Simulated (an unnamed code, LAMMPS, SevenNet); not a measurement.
**Bulk modulus B0 of rock-salt KI: levels of theory against measurement**

Reference value: 12.7 GPa (measured, 4 K, zero-point motion not removed; as tabulated in Doll and Stoll (1998), arXiv:cond-mat/9801031).

| level (code) | value (GPa) | cell (Å³/atom) |
|---|---|---|
| ionic model joung2008 (rigid ions, set for SPC/E water, LAMMPS) | 19.7 | 42.95 |
| SevenNet-0 | 11.2 | 46.64 |
| LDA (unnamed code) | (withheld) | 39.61 |
| PBE (unnamed code) | 10.6 | 46.31 |
| PBE+SOC (unnamed code) | 10.5 | 46.37 |
| PBEsol+SOC (unnamed code) | (withheld) | 43.05 |
| r²SCAN (unnamed code) | 12.4 | 44.60 |
| r²SCAN+SOC (unnamed code) | 12.3 | 44.63 |
| B3LYP (VWN-RPA form) (unnamed code) | (withheld) | 47.66 |
| HSE06 (unnamed code) | 11.1 | 45.57 |
| PBE0 (unnamed code) | 11.1 | 45.50 |
| Hartree–Fock (unnamed code) | (withheld) | 51.50 |

Task: What belongs in the gaps?

Result: 
- LDA (unnamed code), value (GPa): 16.0
- PBEsol+SOC (unnamed code), value (GPa): 12.1
- B3LYP (VWN-RPA form) (unnamed code), value (GPa): 10.1
- Hartree–Fock (unnamed code), value (GPa): 9.01

Differences against the reference: ionic model joung2008 +55 %, SevenNet-0 -11.8 %, LDA +26 %, PBE -16.5 %, PBE+SOC -17.3 %, PBEsol+SOC -4.7 %, r²SCAN -2.4 %, r²SCAN+SOC -3.1 %, B3LYP (VWN-RPA form) -20 %, HSE06 -12.6 %, PBE0 -12.6 %, Hartree–Fock -29 %.

Once the reference is moved by up to 5.3 % (a margin picked here for doubts on the reference and the settings, and for temperature and zero-point motion) and values within 1.7 % count as equal, the nearest can be r²SCAN (-2.4 %), r²SCAN+SOC (-3.1 %) or PBEsol+SOC (-4.7 %). Of all the levels in the table, ionic model joung2008 (+55 %) misses by most.

The reference isn't brought to a static lattice, while the calculations are for one, so the differences are not the levels' errors alone.  Hartree–Fock: the cell is over a tenth larger than the published one, as the method leaves out electron correlation and with it the dispersion attraction between the large ions. Each level is taken at its own relaxed cell. Cutoffs and k meshes differ between the levels. The unnamed code's density-functional and Hartree–Fock values are scalar-relativistic unless marked +SOC, with PAW data made under PBE.

Empirical potentials (ionic model joung2008) are fitted to chosen data: where that held the value shown, agreement is built in, and what lay outside the fit can be far off. Machine-learned potentials (SevenNet-0) are trained on DFT data: a solid inside that data is no test of them.

Differences are worked out from the printed values.
